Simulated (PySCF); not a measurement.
Molecule: SMILES C[PH](C)=S, C₂H₇PS.

Molfile (atoms numbered from 1):
```
C2H7PS
     RDKit          3D

 11 10  0  0  0  0  0  0  0  0999 V2000
   -1.4407   -0.1464    0.4059 C   0  0  0  0  0  0  0  0  0  0  0  0
    0.0443    0.7856   -0.0863 P   0  0  0  0  0  5  0  0  0  0  0  0
    1.3059   -0.4831   -0.4256 C   0  0  0  0  0  0  0  0  0  0  0  0
    0.5902    2.1883    1.1415 S   0  0  0  0  0  0  0  0  0  0  0  0
   -1.7040   -0.9129   -0.3384 H   0  0  0  0  0  0  0  0  0  0  0  0
   -2.2715    0.5625    0.5257 H   0  0  0  0  0  0  0  0  0  0  0  0
   -1.2428   -0.6165    1.3801 H   0  0  0  0  0  0  0  0  0  0  0  0
   -0.3034    1.2074   -1.4043 H   0  0  0  0  0  0  0  0  0  0  0  0
    2.2012    0.0159   -0.8212 H   0  0  0  0  0  0  0  0  0  0  0  0
    1.5703   -0.9665    0.5261 H   0  0  0  0  0  0  0  0  0  0  0  0
    0.9443   -1.2336   -1.1444 H   0  0  0  0  0  0  0  0  0  0  0  0
  1  2  1  0
  2  3  1  0
  2  4  2  0
  1  5  1  0
  1  6  1  0
  1  7  1  0
  2  8  1  0
  3  9  1  0
  3 10  1  0
  3 11  1  0
M  END
```

Spin–spin couplings on one PBE0-D3(BJ)/def2-SVP geometry, PySCF 2.14.0 with density-fitted response routines, gas phase, non-relativistic, equivalent pairs averaged (spin–dipole term only in couplings to heteroatoms); isotopes ³¹P, ¹H; basis pcJ-1.

Reference values (Hz): ¹J(P2,H8) = 450.0 (measured; solution; Ewan Kenneth Macdonald, Aspects of the Chemistry of Some Fluorophosphine Derivatives of Group VI Elements, PhD thesis, University of Edinburgh, 1980).

**Question.** How do the couplings (Hz) change with the functional? Times are CPU seconds on 1 thread of an x86-64 server CPU, shared host.

**Answer.** 
| functional | functions | ¹J(P2,H8) | abs. error | core-s |
| --- | --- | --- | --- | --- |
| HF | 186 | 547.0 | 97.0 | 13 |
| LDA | 186 | 349.5 | 100.5 | 11 |
| PBE | 186 | 376.9 | 73.1 | 15 |
| KT2 | 186 | 436.5 | 13.5 | 17 |
| PBE0 | 186 | 405.6 | 44.4 | 18 |
| B97-2 | 186 | 411.1 | 38.9 | 18 |
| CAM-B3LYP | 186 | 423.6 | 26.4 | 25 |

Errors compare magnitudes, without vibrational corrections. Closest: KT2; furthest: LDA.
